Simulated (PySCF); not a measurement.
# C₄H₁₀O: NMR shifts, spin-spin couplings, electronic excitations and core binding energies in gas and solvents, part 3 of 4

PySCF 2.14.0. Atoms count from 0. The steps go on from the part before.

## Step 10: J couplings: PBE0/pcJ-2

What the job is given:

```
{"job": {"kind": "j", "xc": "PBE0", "basis": "pcJ-2", "full": false}, "charge": 0, "multiplicity": 1}
C      1.298088    -0.703565    -0.098647
C      0.056980     0.050019     0.350954
C      0.262765     1.555618     0.288869
C     -1.158572    -0.343817    -0.475571
O     -1.472682    -1.718544    -0.407707
H      2.149566    -0.486146     0.550591
H      1.572190    -0.412237    -1.117667
H      1.126548    -1.781086    -0.095450
H     -0.156178    -0.223255     1.395139
H      1.109905     1.862457     0.906213
H     -0.620162     2.098957     0.635760
H      0.470318     1.874683    -0.737274
H     -0.964016    -0.136873    -1.532872
H     -2.020894     0.269640    -0.177219
H     -1.682087    -1.932300     0.505105
```

Method: PBE0/pcJ-2 indirect spin-spin coupling, non-relativistic, gas phase.

Standard output:

```text
coarse grid: 11632 points
cycle   1  E = -233.4069393577  dE =  3.537e-01  |g| = 6.763e-01  |ddm| = 2.207e+00
cycle   2  E = -233.3264454891  dE =  8.049e-02  |g| = 9.583e-01  |ddm| = 1.298e+00
cycle   3  E = -233.4971020146  dE = -1.707e-01  |g| = 8.787e-02  |ddm| = 8.826e-01
cycle   4  E = -233.4982678874  dE = -1.166e-03  |g| = 4.096e-02  |ddm| = 6.732e-02
cycle   5  E = -233.4986424455  dE = -3.746e-04  |g| = 6.196e-03  |ddm| = 2.874e-02
cycle   6  E = -233.4986498168  dE = -7.371e-06  |g| = 1.918e-03  |ddm| = 4.919e-03
final grid: 109760 points
cycle   7  E = -233.4918011831  dE = -2.011e-04  |g| = 1.087e-02  |ddm| = 6.982e-02
cycle   8  E = -233.4917819145  dE =  1.927e-05  |g| = 1.426e-02  |ddm| = 1.412e-02
cycle   9  E = -233.4918254783  dE = -4.356e-05  |g| = 1.401e-03  |ddm| = 8.828e-03
cycle  10  E = -233.4918257367  dE = -2.584e-07  |g| = 6.577e-04  |ddm| = 1.325e-03
cycle  11  E = -233.4918258212  dE = -8.452e-08  |g| = 8.192e-05  |ddm| = 4.466e-04
cycle  12  E = -233.4918258226  dE = -1.322e-09  |g| = 2.393e-05  |ddm| = 6.201e-05
cycle  13  E = -233.4918258227  dE = -1.164e-10  |g| = 3.334e-06  |ddm| = 1.408e-05
converged SCF energy = -233.4918258227

Indirect spin-spin couplings (Hz)
  i      j    bonds     total        FC       PSO       DSO        SD
  0 C    1 C    1     33.150    33.483    -0.552     0.219         -
  0 C    2 C    2     -0.185     0.034    -0.217    -0.002         -
  0 C    3 C    2     -0.903    -0.773    -0.150     0.020         -
  0 C    4 O    3     -0.228    -0.327     0.100    -0.001         -
  0 C    5 H    1    122.449   120.526     1.265     0.659         -
  0 C    6 H    1    120.281   118.359     1.223     0.698         -
  0 C    7 H    1    125.207   123.432     1.087     0.689         -
  0 C    8 H    2     -2.517    -2.505     0.103    -0.115         -
  0 C    9 H    3      2.212     2.234    -0.018    -0.004         -
  0 C   10 H    3     10.721    10.773     0.408    -0.460         -
  0 C   11 H    3      2.903     2.928    -0.013    -0.011         -
  0 C   12 H    3      3.931     3.890    -0.003     0.044         -
  0 C   13 H    3      7.056     7.095     0.423    -0.462         -
  1 C    2 C    1     31.946    32.238    -0.505     0.213         -
  1 C    3 C    1     33.180    33.894    -0.979     0.265         -
  1 C    4 O    2      0.126    -0.393     0.515     0.004         -
  1 C    5 H    2     -3.596    -3.617     0.126    -0.105         -
  1 C    6 H    2     -4.333    -4.398     0.139    -0.074         -
  1 C    7 H    2     -4.022    -4.052     0.109    -0.080         -
  1 C    8 H    1    119.876   118.008     0.758     1.110         -
  1 C    9 H    2     -3.636    -3.666     0.140    -0.110         -
  1 C   10 H    2     -3.318    -3.360     0.158    -0.116         -
  1 C   11 H    2     -4.494    -4.595     0.189    -0.088         -
  1 C   12 H    2     -3.103    -3.072    -0.008    -0.022         -
  1 C   13 H    2     -0.046     0.078    -0.088    -0.037         -
  1 C   14 H    3      0.695     0.565     0.098     0.032         -
  2 C    3 C    2      2.783     2.886    -0.132     0.029         -
  2 C    4 O    3     -0.422    -0.645     0.179     0.044         -
  2 C    5 H    3      2.061     2.076     0.013    -0.028         -
  2 C    6 H    3      3.441     3.446    -0.013     0.008         -
  2 C    7 H    3     11.830    11.866     0.421    -0.457         -
  2 C    8 H    2     -4.328    -4.304     0.100    -0.124         -
  2 C    9 H    1    124.179   122.313     1.226     0.640         -
  2 C   10 H    1    121.361   119.456     1.261     0.645         -
  2 C   11 H    1    120.843   118.942     1.231     0.670         -
  2 C   12 H    3      1.197     1.201    -0.016     0.012         -
  2 C   13 H    3      1.803     1.794    -0.075     0.084         -
  2 C   14 H    4     -0.457    -0.422     0.246    -0.280         -
  3 C    4 O    1     21.119    22.102    -0.884    -0.099         -
  3 C    5 H    3      9.436     9.470     0.382    -0.416         -
  3 C    6 H    3      2.544     2.593    -0.094     0.046         -
  3 C    7 H    3      1.980     2.021    -0.088     0.047         -
  3 C    8 H    2     -5.761    -5.660    -0.109     0.007         -
  3 C    9 H    3     14.350    14.346     0.402    -0.397         -
  3 C   10 H    3      2.865     2.861    -0.099     0.103         -
  3 C   11 H    3      3.114     3.094    -0.071     0.091         -
  3 C   12 H    1    136.948   135.971    -0.049     1.026         -
  3 C   13 H    1    134.528   133.482     0.037     1.009         -
  3 C   14 H    2     -2.767    -3.012     0.778    -0.533         -
  4 O    5 H    4     -0.434    -0.455    -0.156     0.176         -
  4 O    7 H    4     -0.214    -0.251     0.186    -0.149         -
  4 O    8 H    3     -1.735    -1.521    -0.246     0.032         -
  4 O    9 H    4     -0.554    -0.609    -0.139     0.194         -
  4 O   10 H    4      0.290     0.211    -0.069     0.147         -
  4 O   11 H    4      0.174     0.096    -0.075     0.152         -
  4 O   12 H    2    -13.881   -13.133    -0.841     0.093         -
  4 O   13 H    2     -2.516    -2.063    -0.643     0.190         -
  4 O   14 H    1    -70.774   -58.081   -12.392    -0.301         -
  5 H    6 H    2    -14.470   -14.793     2.759    -2.436         -
  5 H    7 H    2    -14.049   -14.358     2.835    -2.526         -
  5 H    8 H    3      3.819     3.827     0.226    -0.234         -
  5 H    9 H    4     -0.254    -0.235    -1.140     1.121         -
  5 H   11 H    4     -0.329    -0.289     0.656    -0.696         -
  5 H   12 H    4     -0.204    -0.203     1.592    -1.594         -
  5 H   13 H    4      2.166     2.174     1.818    -1.826         -
  6 H    7 H    2    -14.894   -15.206     2.644    -2.333         -
  6 H    8 H    3     13.466    13.481     2.756    -2.771         -
  6 H    9 H    4     -0.279    -0.242     0.468    -0.505         -
  6 H   10 H    4     -0.175    -0.161     1.589    -1.602         -
  6 H   11 H    4     -0.309    -0.303    -1.283     1.277         -
  6 H   12 H    4     -0.263    -0.270    -1.377     1.384         -
  6 H   13 H    4     -0.283    -0.246     1.509    -1.546         -
  7 H    8 H    3      3.122     3.134     0.342    -0.354         -
  7 H   10 H    4      3.395     3.392     1.830    -1.827         -
  7 H   11 H    4     -0.322    -0.303     1.529    -1.547         -
  7 H   12 H    4     -0.312    -0.268     0.323    -0.366         -
  7 H   13 H    4     -0.457    -0.405     1.737    -1.789         -
  8 H    9 H    3      4.127     4.147     0.327    -0.347         -
  8 H   10 H    3      3.337     3.350     0.300    -0.312         -
  8 H   11 H    3     13.966    13.982     2.769    -2.784         -
  8 H   12 H    3     11.683    11.751     2.720    -2.788         -
  8 H   13 H    3      3.684     3.696     0.258    -0.269         -
  9 H   10 H    2    -14.605   -14.913     2.875    -2.567         -
  9 H   11 H    2    -14.951   -15.265     2.775    -2.462         -
  9 H   12 H    4     -0.560    -0.551     1.542    -1.550         -
  9 H   13 H    4     -0.257    -0.249     1.483    -1.491         -
  9 H   14 H    5     -0.197    -0.178     1.059    -1.079         -
 10 H   11 H    2    -14.169   -14.482     2.780    -2.466         -
 10 H   12 H    4     -0.291    -0.269     0.549    -0.571         -
 10 H   13 H    4     -0.249    -0.257    -1.622     1.631         -
 11 H   12 H    4     -0.311    -0.322    -1.312     1.323         -
 11 H   13 H    4     -0.270    -0.251     0.303    -0.322         -
 12 H   13 H    2    -13.388   -13.541     2.023    -1.871         -
 12 H   14 H    3     16.131    15.969     4.721    -4.559         -
 13 H   14 H    3      2.009     1.990     0.938    -0.919         -
```

It took 3.7 min on 2 threads of Intel Xeon at 2.50GHz, shared host; peak memory 2.4 GiB.

This run: J(C3,H12) 135.7 Hz, J(C0,H5) 122.4 Hz, J(C1,H8) 119.9 Hz (means over like pairs).

## Step 11: Spin-spin couplings: B97-2/pcJ-2

The job, as its differences from that of step 10:

```diff
@@ -1,2 +1,2 @@
-{"job": {"kind": "j", "xc": "PBE0", "basis": "pcJ-2", "full": false}, "charge": 0, "multiplicity": 1}
+{"job": {"kind": "j", "xc": "B97-2", "basis": "pcJ-2", "full": false}, "charge": 0, "multiplicity": 1}
 C      1.298088    -0.703565    -0.098647
```

Method: B97-2/pcJ-2 indirect spin-spin coupling, non-relativistic, gas phase.

Standard output:

```text
coarse grid: 11632 points
cycle   1  E = -233.5954652615  dE =  3.276e-01  |g| = 7.042e-01  |ddm| = 2.215e+00
cycle   2  E = -233.4953993234  dE =  1.001e-01  |g| = 1.025e+00  |ddm| = 1.395e+00
cycle   3  E = -233.6929101676  dE = -1.975e-01  |g| = 9.281e-02  |ddm| = 9.844e-01
cycle   4  E = -233.6942557963  dE = -1.346e-03  |g| = 4.363e-02  |ddm| = 7.338e-02
cycle   5  E = -233.6946817298  dE = -4.259e-04  |g| = 6.769e-03  |ddm| = 3.024e-02
cycle   6  E = -233.6946905306  dE = -8.801e-06  |g| = 2.175e-03  |ddm| = 5.500e-03
final grid: 109760 points
cycle   7  E = -233.6875809051  dE = -2.413e-04  |g| = 6.328e-03  |ddm| = 7.067e-02
cycle   8  E = -233.6875743390  dE =  6.566e-06  |g| = 8.152e-03  |ddm| = 8.592e-03
cycle   9  E = -233.6875881239  dE = -1.378e-05  |g| = 9.117e-04  |ddm| = 5.203e-03
cycle  10  E = -233.6875881939  dE = -7.001e-08  |g| = 6.100e-04  |ddm| = 1.004e-03
cycle  11  E = -233.6875882682  dE = -7.434e-08  |g| = 4.191e-05  |ddm| = 4.142e-04
cycle  12  E = -233.6875882685  dE = -3.409e-10  |g| = 1.085e-05  |ddm| = 3.423e-05
converged SCF energy = -233.6875882685

Indirect spin-spin couplings (Hz)
  i      j    bonds     total        FC       PSO       DSO        SD
  0 C    1 C    1     32.746    33.095    -0.568     0.218         -
  0 C    2 C    2      0.237     0.448    -0.208    -0.002         -
  0 C    3 C    2     -0.608    -0.483    -0.145     0.020         -
  0 C    4 O    3     -0.319    -0.414     0.095    -0.001         -
  0 C    5 H    1    117.638   115.746     1.236     0.656         -
  0 C    6 H    1    115.727   113.839     1.193     0.695         -
  0 C    7 H    1    120.219   118.475     1.059     0.685         -
  0 C    8 H    2     -1.897    -1.882     0.101    -0.116         -
  0 C    9 H    3      2.178     2.199    -0.017    -0.003         -
  0 C   10 H    3     10.397    10.447     0.410    -0.460         -
  0 C   11 H    3      2.812     2.836    -0.013    -0.011         -
  0 C   12 H    3      3.826     3.786    -0.005     0.045         -
  0 C   13 H    3      6.858     6.896     0.424    -0.462         -
  1 C    2 C    1     31.462    31.773    -0.524     0.213         -
  1 C    3 C    1     32.375    33.091    -0.980     0.265         -
  1 C    4 O    2      0.421    -0.082     0.499     0.004         -
  1 C    5 H    2     -3.071    -3.088     0.123    -0.106         -
  1 C    6 H    2     -3.668    -3.729     0.135    -0.074         -
  1 C    7 H    2     -3.524    -3.550     0.106    -0.080         -
  1 C    8 H    1    114.526   112.682     0.737     1.107         -
  1 C    9 H    2     -3.121    -3.146     0.136    -0.111         -
  1 C   10 H    2     -2.832    -2.870     0.155    -0.117         -
  1 C   11 H    2     -3.847    -3.942     0.184    -0.088         -
  1 C   12 H    2     -2.530    -2.498    -0.009    -0.023         -
  1 C   13 H    2      0.293     0.416    -0.086    -0.037         -
  1 C   14 H    3      0.609     0.485     0.091     0.032         -
  2 C    3 C    2      3.098     3.195    -0.127     0.029         -
  2 C    4 O    3     -0.504    -0.718     0.170     0.044         -
  2 C    5 H    3      2.010     2.025     0.013    -0.028         -
  2 C    6 H    3      3.351     3.356    -0.014     0.008         -
  2 C    7 H    3     11.462    11.497     0.422    -0.457         -
  2 C    8 H    2     -3.606    -3.580     0.098    -0.125         -
  2 C    9 H    1    119.261   117.426     1.198     0.637         -
  2 C   10 H    1    116.689   114.816     1.231     0.642         -
  2 C   11 H    1    116.239   114.371     1.201     0.667         -
  2 C   12 H    3      1.207     1.211    -0.016     0.012         -
  2 C   13 H    3      1.826     1.818    -0.075     0.084         -
  2 C   14 H    4     -0.474    -0.440     0.246    -0.280         -
  3 C    4 O    1     20.008    20.900    -0.793    -0.099         -
  3 C    5 H    3      9.127     9.160     0.383    -0.416         -
  3 C    6 H    3      2.485     2.534    -0.094     0.046         -
  3 C    7 H    3      1.850     1.891    -0.088     0.047         -
  3 C    8 H    2     -5.104    -5.002    -0.109     0.007         -
  3 C    9 H    3     13.832    13.828     0.402    -0.397         -
  3 C   10 H    3      2.819     2.814    -0.099     0.103         -
  3 C   11 H    3      3.024     3.004    -0.071     0.091         -
  3 C   12 H    1    131.485   130.528    -0.065     1.023         -
  3 C   13 H    1    129.355   128.331     0.018     1.006         -
  3 C   14 H    2     -2.572    -2.804     0.766    -0.534         -
  4 O    5 H    4     -0.492    -0.512    -0.156     0.176         -
  4 O    7 H    4     -0.372    -0.410     0.186    -0.149         -
  4 O    8 H    3     -1.643    -1.435    -0.241     0.032         -
  4 O    9 H    4     -0.568    -0.622    -0.139     0.194         -
  4 O   10 H    4      0.280     0.204    -0.072     0.147         -
  4 O   11 H    4      0.156     0.080    -0.077     0.152         -
  4 O   12 H    2    -13.537   -12.805    -0.826     0.093         -
  4 O   13 H    2     -2.012    -1.569    -0.633     0.190         -
  4 O   14 H    1    -70.888   -58.254   -12.333    -0.301         -
  5 H    6 H    2    -12.334   -12.657     2.766    -2.443         -
  5 H    7 H    2    -11.996   -12.304     2.842    -2.533         -
  5 H    8 H    3      3.597     3.605     0.227    -0.235         -
  5 H   11 H    4     -0.267    -0.228     0.657    -0.696         -
  5 H   13 H    4      2.006     2.014     1.819    -1.827         -
  6 H    7 H    2    -12.730   -13.041     2.651    -2.340         -
  6 H    8 H    3     12.626    12.642     2.758    -2.774         -
  6 H    9 H    4     -0.206    -0.169     0.468    -0.505         -
  6 H   13 H    4     -0.193    -0.157     1.510    -1.546         -
  7 H    8 H    3      2.915     2.927     0.344    -0.355         -
  7 H   10 H    4      3.187     3.185     1.830    -1.828         -
  7 H   11 H    4     -0.191    -0.172     1.530    -1.548         -
  7 H   12 H    4     -0.250    -0.207     0.323    -0.366         -
  7 H   13 H    4     -0.410    -0.358     1.739    -1.790         -
  8 H    9 H    3      3.853     3.873     0.329    -0.348         -
  8 H   10 H    3      3.127     3.138     0.302    -0.313         -
  8 H   11 H    3     13.076    13.092     2.771    -2.787         -
  8 H   12 H    3     10.863    10.932     2.722    -2.791         -
  8 H   13 H    3      3.454     3.466     0.258    -0.270         -
  8 H   14 H    4     -0.159    -0.147    -1.865     1.853         -
  9 H   10 H    2    -12.483   -12.792     2.882    -2.573         -
  9 H   11 H    2    -12.756   -13.069     2.782    -2.469         -
  9 H   12 H    4     -0.374    -0.366     1.543    -1.551         -
  9 H   14 H    5     -0.187    -0.168     1.060    -1.079         -
 10 H   11 H    2    -12.080   -12.394     2.787    -2.473         -
 10 H   12 H    4     -0.233    -0.212     0.550    -0.571         -
 11 H   13 H    4     -0.194    -0.176     0.304    -0.322         -
 12 H   13 H    2    -11.734   -11.886     2.030    -1.878         -
 12 H   14 H    3     14.908    14.749     4.723    -4.564         -
 13 H   14 H    3      1.764     1.743     0.941    -0.921         -
```

Run time: 3.6 min. Hardware: 2 threads of Intel Xeon at 2.50GHz, shared host; peak memory 2.4 GiB.

This run: J(C3,H12) 130.4 Hz, J(C0,H5) 117.6 Hz, J(C1,H8) 114.5 Hz (means over like pairs).

## Step 12: TDDFT and polarisability: PBE0/aug-cc-pVTZ

The job, as its differences from that of step 11:

```diff
@@ -1,2 +1,2 @@
-{"job": {"kind": "j", "xc": "B97-2", "basis": "pcJ-2", "full": false}, "charge": 0, "multiplicity": 1}
+{"job": {"kind": "uv", "xc": "PBE0", "basis": "aug-cc-pVTZ", "ip": false, "dynamic": true}, "charge": 0, "multiplicity": 1}
 C      1.298088    -0.703565    -0.098647
```

With the program's defaults for keys left out, this is: TDDFT PBE0/aug-cc-pVTZ, vertical, gas phase, core orbitals frozen in the response.

Standard output:

```text
coarse grid: 11632 points
cycle   1  E = -233.3991856858  dE =  3.587e-01  |g| = 6.666e-01  |ddm| = 7.997e+00
cycle   2  E = -233.3152328326  dE =  8.395e-02  |g| = 9.600e-01  |ddm| = 2.501e+00
cycle   3  E = -233.4880196940  dE = -1.728e-01  |g| = 8.890e-02  |ddm| = 1.451e+00
cycle   4  E = -233.4892909872  dE = -1.271e-03  |g| = 3.897e-02  |ddm| = 1.919e-01
cycle   5  E = -233.4896325218  dE = -3.415e-04  |g| = 6.087e-03  |ddm| = 7.186e-02
cycle   6  E = -233.4896399403  dE = -7.418e-06  |g| = 1.955e-03  |ddm| = 1.330e-02
final grid: 109760 points
cycle   7  E = -233.4777078802  dE = -1.232e-04  |g| = 1.091e-02  |ddm| = 6.196e-01
cycle   8  E = -233.4776865322  dE =  2.135e-05  |g| = 1.491e-02  |ddm| = 4.672e-02
cycle   9  E = -233.4777331145  dE = -4.658e-05  |g| = 1.341e-03  |ddm| = 2.206e-02
cycle  10  E = -233.4777334087  dE = -2.942e-07  |g| = 4.214e-04  |ddm| = 2.577e-03
cycle  11  E = -233.4777334450  dE = -3.625e-08  |g| = 7.574e-05  |ddm| = 8.499e-04
cycle  12  E = -233.4777334461  dE = -1.162e-09  |g| = 2.549e-05  |ddm| = 2.033e-04
cycle  13  E = -233.4777334463  dE = -1.361e-10  |g| = 3.444e-06  |ddm| = 4.824e-05
converged SCF energy = -233.4777334463

Static polarisability (au): isotropic 57.395, principal 52.457 58.310 61.418

Singlet excitations
state   eV       nm        f      main configurations
  1   6.4491    192.3   0.00209   H->L 0.82, H->L+1 0.12
  2   7.0680    175.4   0.01907   H->L+1 0.80, H->L 0.13
  3   7.3350    169.0   0.00713   H->L+3 0.66, H->L+2 0.26
  4   7.3861    167.9   0.00900   H->L+2 0.67, H->L+3 0.27
  5   7.7439    160.1   0.00972   H-1->L 0.92
  6   7.9803    155.4   0.01902   H->L+4 0.89
  7   8.0426    154.2   0.00590   H->L+5 0.95
  8   8.1331    152.4   0.00237   H->L+6 0.91
  9   8.1818    151.5   0.01277   H-1->L+1 0.50, H-2->L 0.37
 10   8.2185    150.9   0.00237   H->L+7 0.90

Triplet excitations (Tamm-Dancoff, eV): 6.2552 6.9694 7.2687 7.3333
```

Wall time 3.2 min (2 threads of Intel Xeon at 2.50GHz, shared host); peak memory 2.1 GiB.

The orbitals next to the gap, with their largest atomic shares:

```
orbital     eV                        atoms
 HOMO−3  -9.72    C2 21 %, C1 16 %, C0 16 %
 HOMO−2  -9.39    C1 24 %, C0 18 %, C2 16 %
 HOMO−1  -8.97    C3 21 %, O4 21 %, C1 16 %
   HOMO  -7.80     O4 51 %, C3 18 %, C1 9 %
   LUMO  -0.16  H14 21 %, H8 16 %, H13 10 %
 LUMO+1   0.17  H11 17 %, H14 16 %, H9 13 %
 LUMO+2   0.41   H5 21 %, H13 17 %, H7 11 %
```

With each of the 10 states as a Gaussian band of 0.4 eV half-width at 1/e, the curve within the window shown has maxima at 170 nm (ε 1,400), 156 nm (ε 1,900) L/(mol cm). Beyond the last state computed it falls off for lack of states. The curve at chosen wavelengths:

(nm, ε (L/mol/cm)): (146, 541), (149, 1105), (151, 1488), (154, 1854), (157, 1862), (159, 1728), (162, 1493), (164, 1391), (167, 1346), (170, 1358), (172, 1343), (175, 1237), (178, 1030), (180, 860), (183, 607), (186, 402), (188, 301), (191, 198), (194, 136), (196, 108), (199, 77), (201, 60), (204, 40), (207, 25), (209, 18), (212, 10)

Further results of this job:

```
           property  computed  measured
  dipole moment (D)      1.67      1.64
polarisability (Å³)      8.51         –
 HOMO–LUMO gap (eV)      7.63         –
      −ε(HOMO) (eV)      7.80         –
C6 with itself (au)      1482         –
```

Measured: gas; NIST CCCBDB Release 22 (SRD 101), experimental dipoles.

(Part 3 of 4 ends here.)
